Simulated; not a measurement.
# SiF2 (singlet): relaxing a cheap start

Aim: relax a generated start of SiF2 (singlet) and see which bonds hold.

Computed with an electronic-structure code, Gaussian basis. Level: RKS PBE0/def2-SVP.

## (1) Starting geometry

3 atoms, charge 0, spin multiplicity 1.

Atoms are counted from 1 here; the program's logs count them from 0.

Bond lengths: F1–Si2 1.629 Å, Si2–F3 1.629 Å. Angles: F1–Si2–F3 105.8°.

The start is a generated structure. Sticks and bond lists go by distance. 

## (2) Relaxation

File in.yaml:

```yaml
crystal:
  periodic: [false, false, false]
  atoms:
    - {symbol: F, position_ang: [0.147350, 1.312470, 0.226290]}
    - {symbol: Si, position_ang: [-0.571360, -0.044410, -0.316990]}
    - {symbol: F, position_ang: [0.424010, -1.268050, 0.090700]}
basis:
  gaussian: {orbitals: def2-SVP}
hamiltonian: {xc: pbe0}
relax: {f_tol: 0.01, max_steps: 150}
```

Run with:

```console
dft run in.yaml --threads 1 --pin off --events-out ev --progress --plain --max-ram 24576MiB --backend cuda --devices 0, --max-vram 18GiB
```

What it wrote:

```text
Functional definition: PBE0
  name "PBE0"
  cite "Adamo & Barone, J. Chem. Phys. 110, 6158 (1999) doi:10.1063/1.478522"
  cite "Perdew, Burke & Ernzerhof, Phys. Rev. Lett. 77, 3865 (1996) doi:10.1103/PhysRevLett.77.3865"
  parent pbe
  parameter a = 0.25
  parameter kappa = 0.804
  parameter beta = 0.06672455060314922
  exchange = (1 - a)*pbe_x(kappa = kappa, mu = beta*pi^2/3) + a*exact_x
  correlation = pbe_c(beta = beta)
446 factors; integrals over basis functions are off by at most 4.8e-4 eV
mean field evaluation 1: about -13295.4147 eV, gradient 4.1e1 eV
mean field evaluation 2: about -13290.4820 eV, gradient 7.0e1 eV
mean field evaluation 4: about -13298.0340 eV, gradient 2.9e-1 eV
mean field evaluation 8: about -13298.0350 eV, gradient 6.2e-3 eV
mean field -13298.03502266 eV, -488.6937733509 hartree, gradient 5.3e-5 eV, S^2 0.000000; 0 other end points of the search recorded, 0 dependent functions left out
the calculation of the forces begins
reference -13298.03504072 eV, -488.6937740144 hartree; 16, 16 occupied and 30, 30 virtual orbitals, 446 factors
relax step   1: F+E_penalty+E_count = -13298.03502266 eV  Δ(F+E_penalty+E_count) = +0.000e0 eV  max|allowed force component| = 4.021e-1 eV/Å  Δτ_max = 0.0000 Å  (22 SCF iters, accepted)
these checks for a lower state are left out or cut short: starts, cluster_reference, orbital_swaps, neighbouring_geometries, increment
446 factors; integrals over basis functions are off by at most 4.9e-4 eV
mean field evaluation 16: about -13298.0578 eV, gradient 9.1e-6 eV
mean field -13298.05780558 eV, -488.6946106077 hartree, gradient 1.2e-5 eV, S^2 0.000000; 0 other end points of the search recorded, 0 dependent functions left out
the calculation of the forces begins
reference -13298.05782358 eV, -488.6946112692 hartree; 16, 16 occupied and 30, 30 virtual orbitals, 446 factors
relax step   2: F+E_penalty+E_count = -13298.05780558 eV  Δ(F+E_penalty+E_count) = -2.278e-2 eV  max|allowed force component| = 2.182e-1 eV/Å  Δτ_max = 0.0253 Å  (23 SCF iters, accepted)
these checks for a lower state are left out or cut short: starts, cluster_reference, orbital_swaps, neighbouring_geometries, increment
446 factors; integrals over basis functions are off by at most 4.9e-4 eV
mean field -13298.06804986 eV, -488.6949870781 hartree, gradient 2.1e-5 eV, S^2 0.000000; 0 other end points of the search recorded, 0 dependent functions left out
the calculation of the forces begins
reference -13298.06806770 eV, -488.6949877337 hartree; 16, 16 occupied and 30, 30 virtual orbitals, 446 factors
relax step   3: F+E_penalty+E_count = -13298.06804986 eV  Δ(F+E_penalty+E_count) = -1.024e-2 eV  max|allowed force component| = 2.301e-2 eV/Å  Δτ_max = 0.0348 Å  (22 SCF iters, accepted)
these checks for a lower state are left out or cut short: starts, cluster_reference, orbital_swaps, neighbouring_geometries, increment
446 factors; integrals over basis functions are off by at most 4.9e-4 eV
mean field -13298.06811383 eV, -488.6949894291 hartree, gradient 2.1e-5 eV, S^2 0.000000; 0 other end points of the search recorded, 0 dependent functions left out
the calculation of the forces begins
reference -13298.06813171 eV, -488.6949900859 hartree; 16, 16 occupied and 30, 30 virtual orbitals, 446 factors
relax step   4: F+E_penalty+E_count = -13298.06811383 eV  Δ(F+E_penalty+E_count) = -6.397e-5 eV  max|allowed force component| = 3.937e-2 eV/Å  Δτ_max = 0.0042 Å  (23 SCF iters, accepted)
these checks for a lower state are left out or cut short: starts, cluster_reference, orbital_swaps, neighbouring_geometries, increment
446 factors; integrals over basis functions are off by at most 4.9e-4 eV
mean field evaluation 32: about -13298.0681 eV, gradient 1.2e-1 eV
mean field -13298.06815287 eV, -488.6949908635 hartree, gradient 5.4e-5 eV, S^2 0.000000; 0 other end points of the search recorded, 0 dependent functions left out
the calculation of the forces begins
reference -13298.06817073 eV, -488.6949915198 hartree; 16, 16 occupied and 30, 30 virtual orbitals, 446 factors
relax step   5: F+E_penalty+E_count = -13298.06815287 eV  Δ(F+E_penalty+E_count) = -3.903e-5 eV  max|allowed force component| = 3.913e-4 eV/Å  Δτ_max = 0.0014 Å  (18 SCF iters, accepted)
446 factors; integrals over basis functions are off by at most 4.9e-4 eV
mean field -13298.06815287 eV, -488.6949908635 hartree, gradient 5.4e-5 eV, S^2 0.000000; 1 other end points of the search recorded, 0 dependent functions left out
the calculation of the forces begins
reference -13298.06817073 eV, -488.6949915198 hartree; 16, 16 occupied and 30, 30 virtual orbitals, 446 factors
Total energy: -13298.06817073 eV, -488.6949915198 hartree
Atom 0 at     0.171372     1.261435     0.233740 Å, force     0.000170     0.000172     0.000112 eV/Å
Atom 1 at    -0.608026    -0.047423    -0.337350 Å, force    -0.000391    -0.000010    -0.000215 eV/Å
Atom 2 at     0.436654    -1.214002     0.103610 Å, force     0.000221    -0.000162     0.000103 eV/Å
Dipole moment:    -0.215970    -0.016846    -0.119826 e Å
```

Wall time 13 s (1 × NVIDIA H100 80GB HBM3 with 1 thread of AMD EPYC 7R13 (Zen 3), shared host); peak host memory 0.78 GiB.

The steps of the relaxation:

```
step  energy from step 1 (eV)  largest force component (eV/Å)
   1                   0.0000                          0.4021
   2                  -0.0228                          0.2182
   3                  -0.0330                          0.0230
   4                  -0.0331                          0.0394
   5                  -0.0331                          0.0004
```

Distances of close pairs at the start and the end, largest changes first:

```
  bond  before (Å)  after (Å)  change (Å)
Si2–F3       1.629      1.627      -0.002
F1–Si2       1.629      1.627      -0.002
```

Mulliken charges at the end point, from the report:

```
atom  value (e)
  F1      -0.34
 Si2       0.69
  F3      -0.34
```

At the end: Bond lengths: F1–Si2 1.627 Å, Si2–F3 1.627 Å. Angles: F1–Si2–F3 100.0°.

## (3) Summary of results

```
                  quantity           value
                     steps               5
             energy gained        0.033 eV
shift from the start (rms)         0.052 Å
              total energy  -13298.0682 eV
             dipole moment          1.19 D
```

What this shows: The bonds of the start are those of the end. Si2–F3 went from 1.629 to 1.627 Å. No vibrations were run, so this is a stationary point, not a proven minimum, and this spin need not be the ground state's.
